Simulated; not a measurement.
# Si2− (sextet): correlated methods under varied settings

What do other methods and options give for Si2− (sextet) at this geometry, and how long do they take?

Computed with an electronic-structure code, Gaussian basis. Level: the settings change from run to run.

12 further runs of the same task are left out: 6 that didn't finish, 6 set aside as unsound or not needed.

## 1. The system

The geometry is a PBE0/def2-TZVPD stationary point (not a proven minimum) of the parent state, kept for this charge and spin.

2 atoms, charge -1, spin multiplicity 6.

Atoms are counted from 1 here; the program's logs count them from 0.

Bond lengths: Si1–Si2 2.398 Å.

## 2. HF/aug-cc-pVDZ

Input file in.yaml:

```yaml
crystal:
  periodic: [false, false, false]
  atoms:
    - {symbol: Si, position_ang: [0.000000, 0.000000, 0.000000]}
    - {symbol: Si, position_ang: [0.000000, 0.000000, 2.397800]}
basis:
  gaussian: {orbitals: aug-cc-pVDZ}
total_charge: -1
magnetization: {spin_polarized: false, initial_magnetization: 5}
hamiltonian: {xc: hf}
output: {orbitals: {seedname: orbitals}}
```

The run is started by

```
> dft run in.yaml --threads 1 --pin off --events-out ev --progress --plain --max-ram 2393MiB
```

Standard output:

```text
Functional definition: HF
  name "HF"
  cite "Fock, Z. Phys. 61, 126 (1930) doi:10.1007/BF01340294"
  parent pbe
  exchange = exact_x
  correlation = 0
560 factors; integrals over basis functions are off by at most 7.4e-4 eV
mean field evaluation 1: about -15714.7065 eV, gradient 1.7e1 eV
mean field evaluation 2: about -15714.7077 eV, gradient 1.7e1 eV
mean field evaluation 4: about -15721.4986 eV, gradient 4.1e0 eV
mean field evaluation 8: about -15721.6649 eV, gradient 9.6e-2 eV
mean field evaluation 16: about -15718.8578 eV, gradient 5.5e0 eV
mean field evaluation 32: about -15721.6172 eV, gradient 6.3e-1 eV
mean field evaluation 64: about -15721.5874 eV, gradient 2.7e0 eV
mean field -15721.66515373 eV, -577.7605378721 hartree, gradient 2.1e-5 eV, S^2 8.750000; 2 other end points of the search recorded, 0 dependent functions left out
reference -15721.66515373 eV, -577.7605378721 hartree; 17, 12 occupied and 37, 42 virtual orbitals, 560 factors
Total energy: -15721.66515373 eV, -577.7605378721 hartree
```

Run time: 1.1 s. Hardware: 1 thread of Arm Neoverse V2, shared host.

## 3. CCSDT(Q)/B on ROHF/6-31G*

Input file in.yaml:

```yaml
crystal:
  periodic: [false, false, false]
  atoms:
    - {symbol: Si, position_ang: [0.000000, 0.000000, 0.000000]}
    - {symbol: Si, position_ang: [0.000000, 0.000000, 2.397800]}
basis:
  gaussian: {orbitals: "6-31G*", fitting: {mean_field: def2-universal-jkfit}}
total_charge: -1
magnetization: {spin_polarized: false, initial_magnetization: 5}
correlation: {method: ccsdt_q_b, electrons: outside_noble_gas}
```

Launched as before.

Standard output:

```text
Functional definition: HF
  name "HF"
  cite "Fock, Z. Phys. 61, 126 (1930) doi:10.1007/BF01340294"
  parent pbe
  exchange = exact_x
  correlation = 0
256 factors; integrals over basis functions are off by at most 3.5e-2 eV
mean field evaluation 1: about -15719.4030 eV, gradient 9.6e0 eV
mean field evaluation 2: about -15720.4123 eV, gradient 4.5e0 eV
mean field evaluation 4: about -15720.5221 eV, gradient 1.2e-1 eV
mean field evaluation 8: about -15720.4124 eV, gradient 4.5e0 eV
mean field evaluation 16: about -15717.3156 eV, gradient 3.8e-3 eV
mean field evaluation 32: about -15717.3156 eV, gradient 9.5e-4 eV
mean field -15720.52221207 eV, -577.7185355407 hartree, gradient 1.2e-6 eV, S^2 8.750000; 1 other end points of the search recorded, 0 dependent functions left out
determinant -15720.52221207 eV, -577.7185355407 hartree, with singles and doubles -15724.09699228 eV, -577.8499062907 hartree
determinant -15717.31563009 eV, -577.6006958267 hartree, with singles and doubles -15721.16543679 eV, -577.7421736135 hartree
10 core orbitals not correlated: weight in the atoms' cores, before any rotation towards them, 1.000 or more for the frozen orbitals, at most 0.000 for the correlated occupied ones
reference -15720.52221207 eV, -577.7185355407 hartree; 7, 2 occupied and 21, 26 virtual orbitals, 256 factors
second order -2.82849374 eV of doubles, -0.03300877 eV of singles
cycle   1  -3.38753807 eV  change   -5.3e-1 eV  update   7.0e-2
cycle   2  -3.66989818 eV  change   -2.8e-1 eV  update   2.9e-2
cycle   3  -3.70056663 eV  change   -3.1e-2 eV  update   9.3e-3
cycle   4  -3.70669147 eV  change   -6.1e-3 eV  update   4.2e-3
cycle   5  -3.70564372 eV  change    1.0e-3 eV  update   1.3e-3
cycle   6  -3.70477983 eV  change    8.6e-4 eV  update   4.9e-4
cycle   7  -3.70498037 eV  change   -2.0e-4 eV  update   1.6e-4
cycle   8  -3.70509891 eV  change   -1.2e-4 eV  update   6.1e-5
cycle   9  -3.70506290 eV  change    3.6e-5 eV  update   2.2e-5
cycle  10  -3.70504456 eV  change    1.8e-5 eV  update   9.6e-6
cycle  11  -3.70505320 eV  change   -8.6e-6 eV  update   4.1e-6
cycle  12  -3.70505536 eV  change   -2.2e-6 eV  update   1.8e-6
cycle  13  -3.70505641 eV  change   -1.1e-6 eV  update   8.2e-7
perturbative correction -0.00563656 eV, -0.0002071396 hartree
Total energy: -15724.23290503 eV, -577.8549009920 hartree
```

Run time: 4 s. Hardware: 1 thread of Arm Neoverse V2, shared host.

From the report: correlation -3.7107 eV; T1 0.013; largest double amplitude 0.10.

## 4. BCCD(T)/6-31++G**

Input file in.yaml:

```yaml
crystal:
  periodic: [false, false, false]
  atoms:
    - {symbol: Si, position_ang: [0.000000, 0.000000, 0.000000]}
    - {symbol: Si, position_ang: [0.000000, 0.000000, 2.397800]}
basis:
  gaussian: {orbitals: "6-31++G**"}
total_charge: -1
magnetization: {spin_polarized: false, initial_magnetization: 5}
hamiltonian: {xc: {name: B3LYP}, pseudopotentials: {relativity: scalar}}
correlation: {method: bccd_t, electrons: valence}
accuracy: high
output: {forces: true}
```

The command is unchanged.

Standard output:

```text
Functional definition: B3LYP
  name "B3LYP"
  cite "Stephens, Devlin, Chabalowski & Frisch, J. Phys. Chem. 98, 11623 (1994) doi:10.1021/j100096a001"
  cite "Becke, Phys. Rev. A 38, 3098 (1988) doi:10.1103/PhysRevA.38.3098"
  cite "Lee, Yang & Parr, Phys. Rev. B 37, 785 (1988) doi:10.1103/PhysRevB.37.785"
  cite "Vosko, Wilk & Nusair, Can. J. Phys. 58, 1200 (1980) doi:10.1139/p80-159"
  parameter a0 = 0.2
  parameter ax = 0.72
  parameter ac = 0.81
  exchange = (1 - a0 - ax)*slater_x + ax*b88_x + a0*exact_x
  correlation = (1 - ac)*vwn_rpa_c + ac*lyp_c
732 factors; integrals over basis functions are off by at most 4.0e-9 eV
mean field evaluation 1: about -15779.8145 eV, gradient 8.0e0 eV
mean field evaluation 2: about -15779.8492 eV, gradient 8.0e0 eV
mean field evaluation 4: about -15780.6176 eV, gradient 1.0e0 eV
mean field evaluation 8: about -15780.6321 eV, gradient 3.3e-3 eV
mean field evaluation 16: about -15780.6321 eV, gradient 2.2e-7 eV
mean field -15780.63209208 eV, -579.9275328872 hartree, gradient 5.3e-8 eV, S^2 8.750000; 0 other end points of the search recorded, 0 dependent functions left out
mean field evaluation 32: about -15750.3519 eV, gradient 8.2e-1 eV
10 core orbitals not correlated: weight in the atoms' cores, before any rotation towards them, 1.000 or more for the frozen orbitals, at most 0.000 for the correlated occupied ones
reference -15750.11268088 eV, -578.8059652126 hartree; 7, 2 occupied and 29, 34 virtual orbitals, 732 factors
second order -2.99177783 eV of doubles, -0.11748677 eV of singles
cycle   1  -3.58637467 eV  change   -4.8e-1 eV  update   6.3e-2
cycle   2  -3.74326398 eV  change   -1.6e-1 eV  update   2.0e-2
cycle   3  -3.75999383 eV  change   -1.7e-2 eV  update   5.9e-3
cycle   4  -3.76054051 eV  change   -5.5e-4 eV  update   2.4e-3
cycle   5  -3.76065633 eV  change   -1.2e-4 eV  update   7.8e-4
cycle   6  -3.76057029 eV  change    8.6e-5 eV  update   2.7e-4
cycle   7  -3.76056789 eV  change    2.4e-6 eV  update   1.0e-4
cycle   8  -3.76057088 eV  change   -3.0e-6 eV  update   3.0e-5
cycle   9  -3.76056457 eV  change    6.3e-6 eV  update   9.3e-6
cycle  10  -3.76056716 eV  change   -2.6e-6 eV  update   3.3e-6
cycle  11  -3.76056797 eV  change   -8.1e-7 eV  update   1.2e-6
cycle  12  -3.76056835 eV  change   -3.8e-7 eV  update   3.7e-7
cycle  13  -3.76056824 eV  change    1.0e-7 eV  update   1.1e-7
cycle  14  -3.76056824 eV  change    1.1e-9 eV  update   4.0e-8
cycle  15  -3.76056825 eV  change   -6.0e-9 eV  update   2.2e-8
cycle  16  -3.76056818 eV  change    6.9e-8 eV  update   7.2e-8
cycle  17  -3.76056819 eV  change   -8.8e-9 eV  update   2.4e-8
cycle  18  -3.76056819 eV  change   -2.6e-9 eV  update   6.6e-9
cycle  19  -3.76056819 eV  change   -3.1e-9 eV  update   2.4e-9
cycle  20  -3.76056819 eV  change  -1.2e-10 eV  update  8.0e-10
perturbative correction -0.12247490 eV, -0.0045008696 hartree
the calculation of the forces begins
Total energy: -15753.99572398 eV, -578.9486644143 hartree
Relativity: scalar
Atom 0 at     0.000000     0.000000     0.000000 Å, force    -0.000000    -0.000000    -1.677086 eV/Å
Atom 1 at     0.000000     0.000000     2.397800 Å, force     0.000000     0.000000     1.677086 eV/Å
Dipole moment:     0.000000     0.000000    -0.000000 e Å
```

Run time: 13 s. Hardware: 1 thread of Arm Neoverse V2, shared host; peak memory 0.26 GiB.

From the report: correlation -3.8830 eV; largest double amplitude 0.06.

## 5. CCSDT on UHF/6-31++G**

Input file in.yaml:

```yaml
crystal:
  periodic: [false, false, false]
  atoms:
    - {symbol: Si, position_ang: [0.000000, 0.000000, 0.000000]}
    - {symbol: Si, position_ang: [0.000000, 0.000000, 2.397800]}
basis:
  gaussian: {orbitals: "6-31++G**"}
total_charge: -1
magnetization: {spin_polarized: true, initial_magnetization: 5}
correlation: {method: ccsdt, electrons: outside_noble_gas, diis_vectors: 2}
```

Launched as before.

Standard output:

```text
Functional definition: HF
  name "HF"
  cite "Fock, Z. Phys. 61, 126 (1930) doi:10.1007/BF01340294"
  parent pbe
  exchange = exact_x
  correlation = 0
666 factors; integrals over basis functions are off by at most 1.4e-7 eV
mean field evaluation 1: about -15719.8300 eV, gradient 6.9e0 eV
mean field evaluation 2: about -15719.9643 eV, gradient 7.1e0 eV
mean field evaluation 4: about -15720.7177 eV, gradient 1.0e0 eV
mean field evaluation 8: about -15720.7437 eV, gradient 4.1e-3 eV
mean field evaluation 16: about -15720.5736 eV, gradient 2.2e-1 eV
mean field evaluation 32: about -15716.9226 eV, gradient 5.1e0 eV
mean field evaluation 64: about -15718.1895 eV, gradient 3.2e-2 eV
mean field evaluation 96: about -15717.2416 eV, gradient 3.7e-2 eV
mean field evaluation 128: about -15717.3906 eV, gradient 2.1e-1 eV
mean field -15720.74374970 eV, -577.7266768987 hartree, gradient 9.6e-6 eV, S^2 8.755315; 5 other end points of the search recorded, 0 dependent functions left out
determinant -15720.74374970 eV, -577.7266768987 hartree, with singles and doubles -15724.34499063 eV, -577.8590200619 hartree
determinant -15718.36917271 eV, -577.6394128038 hartree, with singles and doubles -15722.34183234 eV, -577.7854053525 hartree
determinant -15718.18976056 eV, -577.6328195290 hartree, with singles and doubles -15722.15135113 eV, -577.7784052970 hartree
determinant -15717.44436194 eV, -577.6054266350 hartree, with singles and doubles -15721.31040655 eV, -577.7475011537 hartree
10 core orbitals not correlated: weight in the atoms' cores, before any rotation towards them, 1.000 or more for the frozen orbitals, at most 0.000 for the correlated occupied ones
reference -15720.74374970 eV, -577.7266768987 hartree; 7, 2 occupied and 29, 34 virtual orbitals, 666 factors
second order -2.87317150 eV of doubles, -0.00000000 eV of singles
cycle   1  -3.40499284 eV  change   -5.3e-1 eV  update   7.2e-2
cycle   2  -3.70954219 eV  change   -3.0e-1 eV  update   3.2e-2
cycle   3  -3.74219259 eV  change   -3.3e-2 eV  update   1.1e-2
cycle   4  -3.75413105 eV  change   -1.2e-2 eV  update   5.3e-3
cycle   5  -3.75313875 eV  change    9.9e-4 eV  update   2.5e-3
cycle   6  -3.74994627 eV  change    3.2e-3 eV  update   1.0e-3
cycle   7  -3.74823356 eV  change    1.7e-3 eV  update   5.3e-4
cycle   8  -3.74781422 eV  change    4.2e-4 eV  update   2.7e-4
cycle   9  -3.74768660 eV  change    1.3e-4 eV  update   1.4e-4
cycle  10  -3.74767561 eV  change    1.1e-5 eV  update   7.8e-5
cycle  11  -3.74769143 eV  change   -1.6e-5 eV  update   4.1e-5
cycle  12  -3.74769433 eV  change   -2.9e-6 eV  update   2.4e-5
cycle  13  -3.74769195 eV  change    2.4e-6 eV  update   1.5e-5
cycle  14  -3.74768828 eV  change    3.7e-6 eV  update   8.4e-6
cycle  15  -3.74768552 eV  change    2.8e-6 eV  update   5.2e-6
cycle  16  -3.74768504 eV  change    4.8e-7 eV  update   2.9e-6
cycle  17  -3.74768514 eV  change   -9.4e-8 eV  update   1.8e-6
cycle  18  -3.74768553 eV  change   -3.9e-7 eV  update   1.1e-6
Total energy: -15724.49143523 eV, -577.8644018015 hartree
```

Wall time 7 s (1 thread of Arm Neoverse V2, shared host).

From the report: ⟨S²⟩ of the determinant 8.755 (pure sextet: 8.75); correlation -3.7477 eV; T1 0.012; largest double amplitude 0.07.

(Part 1 of 2 ends here.)
